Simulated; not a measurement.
InAs:
```xyz
2
Lattice="0.0000 3.0128 3.0128 3.0128 0.0000 3.0128 3.0128 3.0128 0.0000" Properties=species:S:1:pos:R:3 pbc="T T T"
In     1.5064     1.5064     1.5064
As     0.0000     0.0000     0.0000
```

Relaxed with LDA. Special points in fractions of this cell's reciprocal vectors: Γ (0.000, 0.000, 0.000); X (0.500, 0.000, 0.500); U (0.625, 0.250, 0.625); K (0.375, 0.375, 0.750); L (0.500, 0.500, 0.500); W (0.500, 0.250, 0.750).

### Question
List the band energies nearest the Fermi level at these points for LDA (plane waves, PAW).

### Answer
In eV from the Fermi level; about four levels below and three above (degenerate sets whole), none deeper than 8.9 eV; points with the same levels are listed once.

```json
[
 {"k": "Γ", "below": "-0.40 -0.02 -0.02 -0.02", "above": "3.82 3.82 3.82"},
 {"k": "X", "below": "-5.98 -2.39 -2.39", "above": "1.40 1.94 9.04"},
 {"k": "U", "below": "-5.85 -3.37 -2.01", "above": "1.98 4.19 7.20"},
 {"k": "L", "below": "-5.91 -1.03 -1.03", "above": "0.79 4.61 4.61"},
 {"k": "W", "below": "-5.84 -3.04 -2.96", "above": "4.15 4.20 4.88"}
]
```

Space group F-43m (zinc blende). Symmetry was held in the LDA relaxation; of distortions, only those at the zone centre were tested. The measured gap is 0.44 eV (E0, Γ; static lattice; as given in arXiv:2302.06325), which this level misses. The Fermi level of a semimetal is unsure by some 0.05 eV on such meshes. Spin–orbit coupling is left out wherever it is not named.

Potentials: the earlier of the program's two PAW sets. The files were generated under PBE; for other functionals the program regenerates the frozen cores, and for LDA and PBEsol the local potential too.
